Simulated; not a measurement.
# B₂H₂ (triplet): correlated methods under varied settings at distance B1–H3 = 1.438 Å

Aim: run B₂H₂ (triplet) at one geometry under a spread of methods and options, and see what each costs and gives.

Computed with an electronic-structure code, Gaussian basis. Level: the settings change from run to run.

20 further runs of the same task are left out: 2 for a mislabelled method, 12 that didn't finish, 6 set aside as unsound or not needed.

## (1) The system

The geometry derives from a PBE0/def2-TZVP stationary point (not a proven minimum). One bond is set to the value named and the two fragments are kept rigid.

4 atoms, charge 0, spin multiplicity 3.

Atoms are counted from 1 here; the program's logs count them from 0.

Bond lengths: B1–B2 1.585 Å, B1–H3 1.438 Å, B1–H4 1.197 Å. Angles: B2–B1–H3 118.9°, B2–B1–H4 118.9°, H3–B1–H4 122.2°.

Geometry (Å):

```xyz
4
B2H2
B     0.00000   -0.00900    0.67066
B     0.00000   -0.00900   -0.91442
H     0.00000    1.24996    1.36553
H     0.00000   -1.05687    1.24902
```

## (2) NEVPT2(2,9)/def2-SVP

in.yaml reads:

```yaml
crystal:
  periodic: [false, false, false]
  atoms:
    - {symbol: B, position_ang: [0.000000, -0.009001, 0.670660]}
    - {symbol: B, position_ang: [0.000000, -0.009001, -0.914422]}
    - {symbol: H, position_ang: [0.000000, 1.249964, 1.365535]}
    - {symbol: H, position_ang: [0.000000, -1.056869, 1.249022]}
basis:
  gaussian: {orbitals: def2-SVP}
magnetization: {spin_polarized: false, initial_magnetization: 2}
correlation: {method: sc_nevpt2, electrons: outside_noble_gas, active_space: {window: {electrons: 2, orbitals: 9}}}
accuracy: high
```

Launch:

```bash
$ dft run in.yaml --threads 1 --pin off --events-out ev --progress --plain --max-ram 2393MiB
```

Output:

```text
Functional definition: HF
  name "HF"
  cite "Fock, Z. Phys. 61, 126 (1930) doi:10.1007/BF01340294"
  parent pbe
  exchange = exact_x
  correlation = 0
844 factors; integrals over basis functions are off by at most 3.0e-9 eV
mean field evaluation 1: about -1367.7630 eV, gradient 1.1e1 eV
mean field evaluation 2: about -1367.7657 eV, gradient 1.1e1 eV
mean field evaluation 4: about -1369.2555 eV, gradient 2.3e0 eV
mean field evaluation 8: about -1369.4518 eV, gradient 2.2e-1 eV
mean field evaluation 16: about -1369.3304 eV, gradient 1.4e0 eV
mean field -1369.45244503 eV, -50.3264491066 hartree, gradient 2.5e-8 eV, S^2 2.000000; 2 other end points of the search recorded, 0 dependent functions left out
reference -1369.45244503 eV, -50.3264491066 hartree; 7, 5 occupied and 31, 33 virtual orbitals, 844 factors
state -1369.62915170 eV, -50.3329429571 hartree
state -1369.62915170 eV, -50.3329429571 hartree; corrected -1372.74773539 eV, -50.4475487937 hartree
WARN: 1 active orbitals are nearly empty or full. The corrections depend on them more than the energy does, and are more stable in an active space without them
Total energy: -1372.74773539 eV, -50.4475487937 hartree
```

Run time: 3.5 s. Hardware: 1 thread of Intel Xeon 6975P-C, shared host.

From the report: 40 determinants; active occupations 0.99, 0.99, 0.00, 0.00, 0.00, 0.00, 0.00, 0.00, 0.00. The report marks this result as in doubt.

## (3) CCSDT on ROHF/6-31G

Changes to in.yaml since step 2:

```diff
@@ -8,5 +8,8 @@
 basis:
-  gaussian: {orbitals: def2-SVP}
+  gaussian: {orbitals: 6-31G}
 magnetization: {spin_polarized: false, initial_magnetization: 2}
-correlation: {method: sc_nevpt2, electrons: outside_noble_gas, active_space: {window: {electrons: 2, orbitals: 9}}}
+hamiltonian: {pseudopotentials: {relativity: none}}
+correlation: {method: ccsdt, electrons: valence}
 accuracy: high
+scf: {omitted_lower_state_checks: [cluster_reference]}
+output: {forces: true}
```

Same command.

Output, cut to the lines that bear on the results:

```text
Functional definition: HF
  name "HF"
  cite "Fock, Z. Phys. 61, 126 (1930) doi:10.1007/BF01340294"
  parent pbe
[...]
536 factors; integrals over basis functions are off by at most 3.2e-9 eV
[...]
mean field -1370.12588138 eV, -50.3511974362 hartree, gradient 2.4e-8 eV, S^2 2.000000; 2 other end points of the search recorded, 0 dependent functions left out
2 core orbitals not correlated: weight in the atoms' cores, before any rotation towards them, 1.000 or more for the frozen orbitals, at most 0.000 for the correlated occupied ones
reference -1370.12588138 eV, -50.3511974362 hartree; 5, 3 occupied and 15, 17 virtual orbitals, 536 factors
second order -2.07399438 eV of doubles, -0.00917496 eV of singles
cycle   1  -2.52808350 eV  change   -4.4e-1 eV  update   7.0e-2
[...]
cycle  30  -2.94769044 eV  change  -3.7e-10 eV  update  5.6e-10
[...]
Total energy: -1373.07357183 eV, -50.4595230619 hartree
Atom 0 at     0.000000    -0.009001     0.670660 Å, force    -0.000000     2.515265     1.975084 eV/Å
Atom 1 at     0.000000    -0.009001    -0.914422 Å, force     0.000000     0.151784    -0.885493 eV/Å
Atom 2 at     0.000000     1.249964     1.365535 Å, force     0.000000    -2.564182    -1.397421 eV/Å
Atom 3 at     0.000000    -1.056869     1.249022 Å, force     0.000000    -0.102868     0.307831 eV/Å
Dipole moment:    -0.000000    -0.041537    -0.175291 e Å
Checks for a lower state left out: cluster_reference
```

It took 5.5 s on 1 thread of Intel Xeon 6975P-C, shared host.

From the report: correlation -2.9477 eV; T1 0.037; largest double amplitude 0.06.

## (4) CCSDT(Q)/B on ROHF/6-31G

Changes to in.yaml since step 3:

```diff
@@ -10,6 +10,2 @@
 magnetization: {spin_polarized: false, initial_magnetization: 2}
-hamiltonian: {pseudopotentials: {relativity: none}}
-correlation: {method: ccsdt, electrons: valence}
-accuracy: high
-scf: {omitted_lower_state_checks: [cluster_reference]}
-output: {forces: true}
+correlation: {method: ccsdt_q_b, electrons: outside_noble_gas, diis_vectors: 2}
```

Launched as before.

Output, cut to the lines that bear on the results:

```text
Functional definition: HF
  name "HF"
  cite "Fock, Z. Phys. 61, 126 (1930) doi:10.1007/BF01340294"
  parent pbe
[...]
507 factors; integrals over basis functions are off by at most 1.6e-7 eV
[...]
mean field -1370.12588135 eV, -50.3511974350 hartree, gradient 3.3e-6 eV, S^2 2.000000; 4 other end points of the search recorded, 0 dependent functions left out
determinant -1370.12588135 eV, -50.3511974350 hartree, with singles and doubles -1372.96580339 eV, -50.4555626448 hartree
determinant -1368.67373871 eV, -50.2978321773 hartree, with singles and doubles -1371.17171798 eV, -50.3896312222 hartree
determinant -1366.65751905 eV, -50.2237374712 hartree, with singles and doubles -1369.96379291 eV, -50.3452407945 hartree
2 core orbitals not correlated: weight in the atoms' cores, before any rotation towards them, 1.000 or more for the frozen orbitals, at most 0.000 for the correlated occupied ones
reference -1370.12588135 eV, -50.3511974350 hartree; 5, 3 occupied and 15, 17 virtual orbitals, 507 factors
second order -2.07399440 eV of doubles, -0.00917496 eV of singles
cycle   1  -2.52808364 eV  change   -4.4e-1 eV  update   7.0e-2
[...]
cycle  25  -2.94769099 eV  change   -1.4e-7 eV  update   6.7e-7
perturbative correction -0.00278485 eV, -0.0001023414 hartree
Total energy: -1373.07635719 eV, -50.4596254222 hartree
```

Run time: 2.2 s. Hardware: 1 thread of Intel Xeon 6975P-C, shared host.

From the report: correlation -2.9505 eV; T1 0.037; largest double amplitude 0.06.

## (5) CASSCF(2,7)/6-31G

Changes to in.yaml since step 4:

```diff
@@ -10,2 +10,4 @@
 magnetization: {spin_polarized: false, initial_magnetization: 2}
-correlation: {method: ccsdt_q_b, electrons: outside_noble_gas, diis_vectors: 2}
+hamiltonian: {pseudopotentials: {relativity: scalar}}
+correlation: {active_space: {window: {electrons: 2, orbitals: 7}}}
+output: {forces: true}
```

Same command.

Output, cut to the lines that bear on the results:

```text
Functional definition: HF
  name "HF"
  cite "Fock, Z. Phys. 61, 126 (1930) doi:10.1007/BF01340294"
  parent pbe
[...]
316 factors; integrals over basis functions are off by at most 3.1e-4 eV
[...]
mean field -1370.47774170 eV, -50.3641280642 hartree, gradient 3.3e-6 eV, S^2 2.000000; 2 other end points of the search recorded, 0 dependent functions left out
reference -1370.47774170 eV, -50.3641280642 hartree; 7, 5 occupied and 15, 17 virtual orbitals, 316 factors
state -1370.58012464 eV, -50.3678905681 hartree
[...]
Total energy: -1370.58012464 eV, -50.3678905681 hartree
Relativity: scalar
Atom 0 at     0.000000    -0.009001     0.670660 Å, force    -0.000000     2.574089     2.148450 eV/Å
Atom 1 at     0.000000    -0.009001    -0.914422 Å, force     0.000000     0.159873    -0.648513 eV/Å
Atom 2 at     0.000000     1.249964     1.365535 Å, force    -0.000000    -3.113907    -1.633919 eV/Å
Atom 3 at     0.000000    -1.056869     1.249022 Å, force     0.000000     0.379945     0.133982 eV/Å
Dipole moment:     0.000000    -0.060048    -0.186867 e Å
```

It took 0.93 s on 1 thread of Intel Xeon 6975P-C, shared host.

From the report: 49 determinants; active occupations 1.00, 1.00, 0.00, 0.00, 0.00, 0.00, 0.00.

## (6) NEVPT4(SD)(2,5)/6-31G

Changes to in.yaml since step 5:

```diff
@@ -10,4 +10,4 @@
 magnetization: {spin_polarized: false, initial_magnetization: 2}
-hamiltonian: {pseudopotentials: {relativity: scalar}}
-correlation: {active_space: {window: {electrons: 2, orbitals: 7}}}
-output: {forces: true}
+correlation: {method: fic_nevpt4_sd, electrons: outside_noble_gas, active_space: {window: {electrons: 2, orbitals: 5}}}
+accuracy: high
+scf: {lower_state_search: light}
```

Launched as before.

Output:

```text
Functional definition: HF
  name "HF"
  cite "Fock, Z. Phys. 61, 126 (1930) doi:10.1007/BF01340294"
  parent pbe
  exchange = exact_x
  correlation = 0
536 factors; integrals over basis functions are off by at most 3.2e-9 eV
mean field evaluation 1: about -1368.5080 eV, gradient 1.1e1 eV
mean field evaluation 2: about -1368.5093 eV, gradient 1.1e1 eV
mean field evaluation 4: about -1369.9540 eV, gradient 2.1e0 eV
mean field evaluation 8: about -1370.1255 eV, gradient 1.9e-1 eV
mean field evaluation 16: about -1370.0042 eV, gradient 1.1e0 eV
mean field -1370.12588138 eV, -50.3511974362 hartree, gradient 2.4e-8 eV, S^2 2.000000; 2 other end points of the search recorded, 0 dependent functions left out
reference -1370.12588138 eV, -50.3511974362 hartree; 7, 5 occupied and 15, 17 virtual orbitals, 536 factors
state -1370.21110544 eV, -50.3543293625 hartree
state -1370.21110544 eV, -50.3543293625 hartree; corrected -1372.87662024 eV, -50.4522852245 hartree
WARN: 1 active orbitals are nearly empty or full. The corrections depend on them more than the energy does, and are more stable in an active space without them
Total energy: -1372.87662024 eV, -50.4522852245 hartree
```

It took 0.69 s on 1 thread of Intel Xeon 6975P-C, shared host.

From the report: 12 determinants; active occupations 1.00, 1.00, 0.00, 0.00, 0.00. The report marks this result as in doubt.

## (7) HF/def2-SVP

in.yaml reads:

```yaml
crystal:
  periodic: [false, false, false]
  atoms:
    - {symbol: B, position_ang: [0.000000, -0.009001, 0.670660]}
    - {symbol: B, position_ang: [0.000000, -0.009001, -0.914422]}
    - {symbol: H, position_ang: [0.000000, 1.249964, 1.365535]}
    - {symbol: H, position_ang: [0.000000, -1.056869, 1.249022]}
basis:
  gaussian: {orbitals: def2-SVP}
magnetization: {spin_polarized: true, initial_magnetization: 2}
hamiltonian: {xc: hf}
output: {forces: true, orbitals: {seedname: orbitals}}
```

The command is unchanged.

Output, cut to the lines that bear on the results:

```text
Functional definition: HF
  name "HF"
  cite "Fock, Z. Phys. 61, 126 (1930) doi:10.1007/BF01340294"
  parent pbe
[...]
393 factors; integrals over basis functions are off by at most 1.3e-3 eV
[...]
mean field -1369.49473016 eV, -50.3280030565 hartree, gradient 1.6e-5 eV, S^2 2.004738; 0 other end points of the search recorded, 0 dependent functions left out
[...]
reference -1369.49473016 eV, -50.3280030565 hartree; 7, 5 occupied and 31, 33 virtual orbitals, 393 factors
Total energy: -1369.49473016 eV, -50.3280030565 hartree
Atom 0 at     0.000000    -0.009001     0.670660 Å, force    -0.000000     2.824602     2.166862 eV/Å
Atom 1 at     0.000000    -0.009001    -0.914422 Å, force    -0.000000     0.138293    -0.781555 eV/Å
Atom 2 at     0.000000     1.249964     1.365535 Å, force     0.000000    -3.045888    -1.620982 eV/Å
Atom 3 at     0.000000    -1.056869     1.249022 Å, force     0.000000     0.082993     0.235675 eV/Å
Dipole moment:    -0.000000    -0.060048    -0.165952 e Å
```

Wall time 0.21 s (1 thread of Intel Xeon 6975P-C, shared host).

From the report: ⟨S²⟩ of the determinant 2.005 (pure triplet: 2.00).

## (8) MRCISD+Q(relaxed)(4,8)/6-31G

Changes to in.yaml since step 7:

```diff
@@ -8,5 +8,5 @@
 basis:
-  gaussian: {orbitals: def2-SVP}
-magnetization: {spin_polarized: true, initial_magnetization: 2}
-hamiltonian: {xc: hf}
-output: {forces: true, orbitals: {seedname: orbitals}}
+  gaussian: {orbitals: 6-31G}
+magnetization: {spin_polarized: false, initial_magnetization: 2}
+correlation: {method: fic_mrcisd_q_relaxed, electrons: valence, active_space: {window: {electrons: 4, orbitals: 8}}}
+scf: {lower_state_search: off}
```

Launched as before.

Output, cut to the lines that bear on the results:

```text
Functional definition: HF
  name "HF"
  cite "Fock, Z. Phys. 61, 126 (1930) doi:10.1007/BF01340294"
  parent pbe
[...]
316 factors; integrals over basis functions are off by at most 3.1e-4 eV
[...]
mean field -1370.12584326 eV, -50.3511960352 hartree, gradient 3.3e-6 eV, S^2 2.000000; 0 other end points of the search recorded, 0 dependent functions left out
reference -1370.12584326 eV, -50.3511960352 hartree; 7, 5 occupied and 15, 17 virtual orbitals, 316 factors
state -1370.93224831 eV, -50.3808308742 hartree
contracted CI cycle   1: correlation -0.00000000 eV, -0.0000000000 hartree, residual 9.53e0 eV
contracted CI cycle   2: correlation -1.86939120 eV, -0.0686988593 hartree, residual 2.18e0 eV
contracted CI cycle   3: correlation -1.99029227 eV, -0.0731418919 hartree, residual 9.42e-1 eV
contracted CI cycle   4: correlation -2.01294632 eV, -0.0739744129 hartree, residual 4.57e-1 eV
contracted CI cycle   5: correlation -2.01901213 eV, -0.0741973271 hartree, residual 2.17e-1 eV
contracted CI cycle   6: correlation -2.02029280 eV, -0.0742443908 hartree, residual 9.45e-2 eV
contracted CI cycle   7: correlation -2.02049855 eV, -0.0742519522 hartree, residual 3.81e-2 eV
contracted CI cycle   8: correlation -2.02052999 eV, -0.0742531074 hartree, residual 1.60e-2 eV
contracted CI cycle   9: correlation -2.02053648 eV, -0.0742533461 hartree, residual 7.92e-3 eV
contracted CI cycle  10: correlation -2.02053803 eV, -0.0742534031 hartree, residual 4.03e-3 eV
contracted CI cycle  11: correlation -2.02053850 eV, -0.0742534203 hartree, residual 2.21e-3 eV
contracted CI cycle  12: correlation -2.02053865 eV, -0.0742534259 hartree, residual 1.34e-3 eV
state -1370.93224831 eV, -50.3808308742 hartree; corrected -1373.07430045 eV, -50.4595498383 hartree
Total energy: -1373.07430045 eV, -50.4595498383 hartree
Checks for a lower state left out: stability, starts, cluster_reference, orbital_swaps, neighbouring_geometries, increment
```

Run time: 1.8 s. Hardware: 1 thread of Intel Xeon 6975P-C, shared host.

From the report: 384 determinants; active occupations 1.95, 1.00, 0.99, 0.03, 0.01, 0.01, 0.00, 0.00.

## (9) CCSD on UHF/6-31G

in.yaml reads:

```yaml
crystal:
  periodic: [false, false, false]
  atoms:
    - {symbol: B, position_ang: [0.000000, -0.009001, 0.670660]}
    - {symbol: B, position_ang: [0.000000, -0.009001, -0.914422]}
    - {symbol: H, position_ang: [0.000000, 1.249964, 1.365535]}
    - {symbol: H, position_ang: [0.000000, -1.056869, 1.249022]}
basis:
  gaussian: {orbitals: 6-31G}
magnetization: {spin_polarized: true, initial_magnetization: 2}
correlation: {method: ccsd, electrons: outside_noble_gas}
scf: {lower_state_search: light}
output: {forces: true}
```

Same command.

Output, cut to the lines that bear on the results:

```text
Functional definition: HF
  name "HF"
  cite "Fock, Z. Phys. 61, 126 (1930) doi:10.1007/BF01340294"
  parent pbe
[...]
316 factors; integrals over basis functions are off by at most 3.1e-4 eV
[...]
mean field -1370.14401024 eV, -50.3518636593 hartree, gradient 5.8e-6 eV, S^2 2.004393; 4 other end points of the search recorded, 0 dependent functions left out
determinant -1370.14401024 eV, -50.3518636593 hartree, with singles and doubles -1372.96698765 eV, -50.4556061658 hartree
determinant -1368.69783800 eV, -50.2987178098 hartree, with singles and doubles -1371.17224864 eV, -50.3896507236 hartree
determinant -1367.12574608 eV, -50.2409444974 hartree, with singles and doubles -1369.93404703 eV, -50.3441476539 hartree
2 core orbitals not correlated: weight in the atoms' cores, before any rotation towards them, 1.000 or more for the frozen orbitals, at most 0.000 for the correlated occupied ones
reference -1370.14401024 eV, -50.3518636593 hartree; 5, 3 occupied and 15, 17 virtual orbitals, 316 factors
second order -2.07733703 eV of doubles, -0.00000000 eV of singles
cycle   1  -2.82299736 eV  change   -2.0e-5 eV  update   6.9e-4
[...]
cycle  10  -2.82296018 eV  change   -2.0e-7 eV  update   4.7e-7
[...]
Total energy: -1372.96697042 eV, -50.4556055324 hartree
Atom 0 at     0.000000    -0.009001     0.670660 Å, force     0.000000     2.539622     1.972329 eV/Å
Atom 1 at     0.000000    -0.009001    -0.914422 Å, force    -0.000000     0.148487    -0.839615 eV/Å
Atom 2 at     0.000000     1.249964     1.365535 Å, force     0.000000    -2.618002    -1.422743 eV/Å
Atom 3 at     0.000000    -1.056869     1.249022 Å, force     0.000000    -0.070107     0.290029 eV/Å
Dipole moment:    -0.000000    -0.042710    -0.182664 e Å
```

Wall time 0.63 s (1 thread of Intel Xeon 6975P-C, shared host).

From the report: ⟨S²⟩ of the determinant 2.004 (pure triplet: 2.00); correlation -2.8230 eV; T1 0.031; largest double amplitude 0.05.

## (10) BCCD on UHF/6-31G

Changes to in.yaml since step 9:

```diff
@@ -10,4 +10,4 @@
 magnetization: {spin_polarized: true, initial_magnetization: 2}
-correlation: {method: ccsd, electrons: outside_noble_gas}
-scf: {lower_state_search: light}
-output: {forces: true}
+hamiltonian: {pseudopotentials: {relativity: scalar}}
+correlation: {method: bccd, electrons: all}
+scf: {lower_state_search: off}
```

Same command.

Output, cut to the lines that bear on the results:

```text
Functional definition: HF
  name "HF"
  cite "Fock, Z. Phys. 61, 126 (1930) doi:10.1007/BF01340294"
  parent pbe
[...]
316 factors; integrals over basis functions are off by at most 3.1e-4 eV
[...]
mean field -1370.49593944 eV, -50.3647968189 hartree, gradient 5.8e-6 eV, S^2 2.004395; 0 other end points of the search recorded, 0 dependent functions left out
reference -1370.49593944 eV, -50.3647968189 hartree; 7, 5 occupied and 15, 17 virtual orbitals, 316 factors
second order -2.14130897 eV of doubles, -0.00000000 eV of singles
cycle   1  -2.59674503 eV  change   -4.6e-1 eV  update   6.5e-2
[...]
cycle  11  -2.88133464 eV  change   -1.4e-6 eV  update   1.2e-5
Total energy: -1373.37727408 eV, -50.4706839140 hartree
Relativity: scalar
Checks for a lower state left out: stability, starts, cluster_reference, orbital_swaps, neighbouring_geometries, increment
```

It took 0.3 s on 1 thread of Intel Xeon 6975P-C, shared host.

From the report: ⟨S²⟩ of the determinant 2.004 (pure triplet: 2.00); correlation -2.8813 eV; largest double amplitude 0.05.

## (11) All runs side by side


| level | correlated | functions | energy (eV) | from FCI (meV) | time |
| --- | --- | --- | --- | --- | --- |
| NEVPT2(2,9)/def2-SVP † | outside noble gas | 38 | -1372.7477 |  | 3.5 s |
| CCSDT on ROHF/6-31G | valence | 22 | -1373.0736 |  | 5.5 s |
| CCSDT(Q)/B on ROHF/6-31G | outside noble gas | 22 | -1373.0764 | 0.9 | 2.2 s |
| CASSCF(2,7)/6-31G (relativity set) |  | 22 | -1370.5801 |  | 0.93 s |
| NEVPT4(SD)(2,5)/6-31G † | outside noble gas | 22 | -1372.8766 | 200.7 | 0.69 s |
| HF/def2-SVP |  | 38 | -1369.4947 |  | 0.21 s |
| MRCISD+Q(relaxed)(4,8)/6-31G | valence | 22 | -1373.0743 |  | 1.8 s |
| CCSD on UHF/6-31G | outside noble gas | 22 | -1372.9670 | 110.3 | 0.63 s |
| BCCD on UHF/6-31G (relativity set) | all | 22 | -1373.3773 |  | 0.3 s |

## (12) Outcome

```
quantity                       value
    runs                           9
quickest         HF/def2-SVP, 0.21 s
 slowest  CCSDT on ROHF/6-31G, 5.5 s
```

Total energies in different bases, with other cores or another treatment of relativity can't be set against each other. CCSDT on ROHF/6-31G took 26 times as long as HF/def2-SVP; the jobs differ in more than the method. Among the correlated runs with a miss given, it spans +1 to +201 meV.
